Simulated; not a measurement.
# C3H6O2: a spread of methods and bases, part 2 of 2

Gaussian basis; the settings change from run to run. The steps go on from the part before.

## (8) PBE0-DH/def2-mTZVP

This run has charge +1, multiplicity 2.

The input, in.yaml:

```yaml
crystal:
  periodic: [false, false, false]
  atoms:
    - {symbol: C, position_ang: [0.031835, 0.987523, -0.430170]}
    - {symbol: C, position_ang: [-0.038990, -0.455439, -0.969188]}
    - {symbol: O, position_ang: [-0.455969, -1.220809, 0.144773]}
    - {symbol: C, position_ang: [-0.069192, -0.473846, 1.260021]}
    - {symbol: O, position_ang: [-0.308945, 0.864975, 0.938077]}
    - {symbol: H, position_ang: [1.038440, 1.406748, -0.543637]}
    - {symbol: H, position_ang: [-0.686642, 1.659881, -0.901028]}
    - {symbol: H, position_ang: [-0.772123, -0.585160, -1.766000]}
    - {symbol: H, position_ang: [0.940386, -0.794680, -1.327572]}
    - {symbol: H, position_ang: [1.002494, -0.632408, 1.477671]}
    - {symbol: H, position_ang: [-0.681285, -0.756783, 2.117052]}
basis:
  gaussian: {orbitals: def2-mTZVP}
total_charge: 1
magnetization: {spin_polarized: true, initial_magnetization: 1}
hamiltonian: {xc: {name: PBE0-DH}}
```

Started as:

```bash
$ dft run in.yaml --threads 4 --pin off --events-out ev --progress --plain --max-ram 10444MiB
```

Standard output, cut to the lines that bear on the results:

```text
Functional definition: PBE0-DH
  name "PBE0-DH"
  cite "Brémond & Adamo, J. Chem. Phys. 135, 024106 (2011) doi:10.1063/1.3604569"
  cite "Perdew, Burke & Ernzerhof, Phys. Rev. Lett. 77, 3865 (1996) doi:10.1103/PhysRevLett.77.3865"
[...]
1165 factors; integrals over basis functions are off by at most 1.1e-3 eV
[...]
mean field -7282.27506587 eV, -267.6186725673 hartree, gradient 4.9e-6 eV, S^2 0.758075; 2 other end points of the search recorded, 0 dependent functions left out
5 core orbitals not correlated: weight in the atoms' cores, before any rotation towards them, 1.000 or more for the frozen orbitals, at most 0.000 for the correlated occupied ones
reference -7282.27508395 eV, -267.6186732318 hartree; 15, 14 occupied and 103, 104 virtual orbitals, 1165 factors
second order -25.72111614 eV of doubles, -0.00000000 eV of singles
Total energy: -7285.49022347 eV, -267.7368274298 hartree
```

Wall time 3.8 s (4 threads of Arm Neoverse V2, shared host); peak memory 0.32 GiB.

⟨S²⟩ 0.758.

## (9) r2SCAN50/def2-TZVPP

Options: atoms shaken by 0.03 Å, density fitting with cc-pVTZ-jkfit, D3(BJ) dispersion, the search for lower states set to light.

The input, in.yaml:

```yaml
crystal:
  periodic: [false, false, false]
  atoms:
    - {symbol: C, position_ang: [0.025909, 0.992675, -0.429705]}
    - {symbol: C, position_ang: [-0.039628, -0.450120, -0.977344]}
    - {symbol: O, position_ang: [-0.451033, -1.258136, 0.131274]}
    - {symbol: C, position_ang: [-0.144860, -0.517237, 1.303209]}
    - {symbol: O, position_ang: [-0.324563, 0.848586, 0.928104]}
    - {symbol: H, position_ang: [0.989325, 1.493926, -0.501522]}
    - {symbol: H, position_ang: [-0.666507, 1.659727, -0.863559]}
    - {symbol: H, position_ang: [-0.759837, -0.536008, -1.803122]}
    - {symbol: H, position_ang: [0.953548, -0.785240, -1.298787]}
    - {symbol: H, position_ang: [1.086409, -0.643644, 1.451319]}
    - {symbol: H, position_ang: [-0.667070, -0.770660, 2.088829]}
basis:
  gaussian: {orbitals: def2-TZVPP, fitting: {mean_field: cc-pVTZ-jkfit}}
hamiltonian: {xc: {name: r2SCAN50}, dispersion: d3bj}
scf: {lower_state_search: light}
output: {forces: true}
```

Same command.

Standard output, cut to the lines that bear on the results:

```text
Warning: the engine holds no damping parameters fitted to this dispersion correction and functional, so the run takes those fitted to r2scan50 beside the three-body term, which d3bj leaves out (hamiltonian.dispersion, under Limitations)
Functional definition: r2SCAN50
  name "r2SCAN50"
  cite "Bursch, Neugebauer, Ehlert & Grimme, J. Chem. Phys. 156, 134105 (2022) doi:10.1063/5.0086040"
  cite "Furness, Kaplan, Ning, Perdew & Sun, J. Phys. Chem. Lett. 11, 8208 (2020) doi:10.1021/acs.jpclett.0c02405"
  cite "Furness, Kaplan, Ning, Perdew & Sun, J. Phys. Chem. Lett. 11, 9248 (2020) doi:10.1021/acs.jpclett.0c03077"
  parent r2scan
[...]
575 factors; integrals over basis functions are off by at most 7.1e-1 eV
[...]
mean field -7298.64674813 eV, -268.2203207934 hartree, gradient 5.7e-5 eV, S^2 0.000000; 0 other end points of the search recorded, 0 dependent functions left out
[...]
reference -7298.64675456 eV, -268.2203210296 hartree; 20, 20 occupied and 219, 219 virtual orbitals, 575 factors
[...]
Atom 0 at     0.025909     0.992675    -0.429705 Å, force     0.357259    -0.909972     1.206972 eV/Å
Atom 1 at    -0.039628    -0.450120    -0.977344 Å, force     0.238785    -0.082705     0.486286 eV/Å
Atom 2 at    -0.451033    -1.258136     0.131274 Å, force    -0.200002     1.263856     0.408099 eV/Å
Atom 3 at    -0.144860    -0.517237     1.303209 Å, force     6.766620     2.355800    -6.739060 eV/Å
Atom 4 at    -0.324563     0.848586     0.928104 Å, force    -0.382912    -1.219455     0.740700 eV/Å
Atom 5 at     0.989325     1.493926    -0.501522 Å, force     0.186265    -0.537943    -0.101666 eV/Å
Atom 6 at    -0.666507     1.659727    -0.863559 Å, force    -0.880679     0.393691    -0.516642 eV/Å
Atom 7 at    -0.759837    -0.536008    -1.803122 Å, force     0.391808    -0.204826     0.606028 eV/Å
Atom 8 at     0.953548    -0.785240    -1.298787 Å, force    -0.429907     0.101749    -0.040685 eV/Å
Atom 9 at     1.086409    -0.643644     1.451319 Å, force    -3.274021     0.094892     0.200185 eV/Å
Atom 10 at    -0.667070    -0.770660     2.088829 Å, force    -2.773216    -1.255086     3.749783 eV/Å
Dipole moment:     0.161782     0.090811    -0.217424 e Å
```

Wall time 3.3 s (4 threads of Arm Neoverse V2, shared host); peak memory 0.39 GiB.

Largest force 9.836 eV/Å, dipole 1.37 D.

## (10) B3LYP5/cc-pVTZ

Set apart from the defaults: finite nuclei, high accuracy, the search for lower states set to light.

The input, in.yaml:

```yaml
crystal:
  periodic: [false, false, false]
  atoms:
    - {symbol: C, position_ang: [0.031835, 0.987523, -0.430170]}
    - {symbol: C, position_ang: [-0.038990, -0.455439, -0.969188]}
    - {symbol: O, position_ang: [-0.455969, -1.220809, 0.144773]}
    - {symbol: C, position_ang: [-0.069192, -0.473846, 1.260021]}
    - {symbol: O, position_ang: [-0.308945, 0.864975, 0.938077]}
    - {symbol: H, position_ang: [1.038440, 1.406748, -0.543637]}
    - {symbol: H, position_ang: [-0.686642, 1.659881, -0.901028]}
    - {symbol: H, position_ang: [-0.772123, -0.585160, -1.766000]}
    - {symbol: H, position_ang: [0.940386, -0.794680, -1.327572]}
    - {symbol: H, position_ang: [1.002494, -0.632408, 1.477671]}
    - {symbol: H, position_ang: [-0.681285, -0.756783, 2.117052]}
basis:
  gaussian: {orbitals: cc-pVTZ, nuclear_model: gaussian}
hamiltonian: {xc: {name: B3LYP5}}
accuracy: high
scf: {lower_state_search: light}
output: {forces: true}
```

Same command.

Standard output, cut to the lines that bear on the results:

```text
Functional definition: B3LYP5
  name "B3LYP5"
  cite "Stephens, Devlin, Chabalowski & Frisch, J. Phys. Chem. 98, 11623 (1994) doi:10.1021/j100096a001"
  cite "Becke, Phys. Rev. A 38, 3098 (1988) doi:10.1103/PhysRevA.38.3098"
  cite "Lee, Yang & Parr, Phys. Rev. B 37, 785 (1988) doi:10.1103/PhysRevB.37.785"
  cite "Vosko, Wilk & Nusair, Can. J. Phys. 58, 1200 (1980) doi:10.1139/p80-159"
[...]
4310 factors; integrals over basis functions are off by at most 3.4e-9 eV
[...]
mean field -7300.82146768 eV, -268.3002402628 hartree, gradient 5.1e-8 eV, S^2 0.000000; 0 other end points of the search recorded, 0 dependent functions left out
[...]
reference -7300.82150840 eV, -268.3002417593 hartree; 20, 20 occupied and 214, 214 virtual orbitals, 4310 factors
Total energy: -7300.82150840 eV, -268.3002417593 hartree
Atom 0 at     0.031835     0.987523    -0.430170 Å, force     0.087371     0.330445    -0.329261 eV/Å
Atom 1 at    -0.038990    -0.455439    -0.969188 Å, force     0.075759    -0.042108    -0.467190 eV/Å
Atom 2 at    -0.455969    -1.220809     0.144773 Å, force    -0.172525    -0.391676     0.008620 eV/Å
Atom 3 at    -0.069192    -0.473846     1.260021 Å, force     0.099471    -0.199271     0.505038 eV/Å
Atom 4 at    -0.308945     0.864975     0.938077 Å, force    -0.116367     0.305696     0.276949 eV/Å
Atom 5 at     1.038440     1.406748    -0.543637 Å, force    -0.043389     0.001092    -0.011354 eV/Å
Atom 6 at    -0.686642     1.659881    -0.901028 Å, force     0.047923    -0.021150     0.010305 eV/Å
Atom 7 at    -0.772123    -0.585160    -1.766000 Å, force     0.049610     0.004237     0.022301 eV/Å
Atom 8 at     0.940386    -0.794680    -1.327572 Å, force    -0.041417     0.011397    -0.009007 eV/Å
Atom 9 at     1.002494    -0.632408     1.477671 Å, force    -0.035300    -0.005906     0.021473 eV/Å
Atom 10 at    -0.681285    -0.756783     2.117052 Å, force     0.048866     0.007245    -0.027873 eV/Å
Dipole moment:     0.193656     0.064413    -0.217177 e Å
```

Run time: 16 s. Hardware: 4 threads of Arm Neoverse V2, shared host; peak memory 1.7 GiB.

Largest force 0.552 eV/Å, dipole 1.43 D.

## (11) All runs side by side

| level | charge | multiplicity | geometry | functions | energy (eV) | time |
| --- | --- | --- | --- | --- | --- | --- |
| CAM-B3LYP/def2-TZVPP | 0 | 1 | relaxed, point charge | 239 | -7302.139 | 3.4 s |
| revPBE0/x2c-TZVPPall | 0 | 1 | relaxed | 239 | -7306.176 | 1.8 s |
| BLYP/def2-mTZVPP | 0 | 1 | relaxed | 135 | -7302.669 | 0.95 s |
| RPA/6-31G* | 0 | 1 | relaxed | 87 | -7287.839 | 1.3 s |
| wB97/def2-TZVPD | 0 | 1 | relaxed | 245 | -7303.834 | 4.2 s |
| BHLYP/STO-3G | 0 | 1 | shaken | 31 | -7203.512 | 1.1 s |
| PBE0-DH/def2-mTZVP | 1 | 2 | relaxed | 123 | -7285.490 | 3.8 s |
| r2SCAN50/def2-TZVPP | 0 | 1 | shaken | 239 | -7298.709 | 3.3 s |
| B3LYP5/cc-pVTZ | 0 | 1 | relaxed | 234 | -7300.822 | 16 s |

## (12) What came out

What follows sums up all 2 parts.

```
                                         quantity                     value
                                             runs                         9
                                         quickest  BLYP/def2-mTZVPP, 0.95 s
                                          slowest      B3LYP5/cc-pVTZ, 16 s
spread of total energies, same state and geometry                   18.3 eV
```

What this shows: Run time spans a factor of 16, from BLYP/def2-mTZVPP to B3LYP5/cc-pVTZ. The jobs differ in tasks and options as well as level. The totals spread over 18 eV; they can't be compared across methods or bases. At the PBE0-D4/def2-TZVP geometry and in the same state, runs without warnings or point charges leave forces up to 0.55 eV/Å (B3LYP5/cc-pVTZ), against 9.8 eV/Å where the atoms were moved.
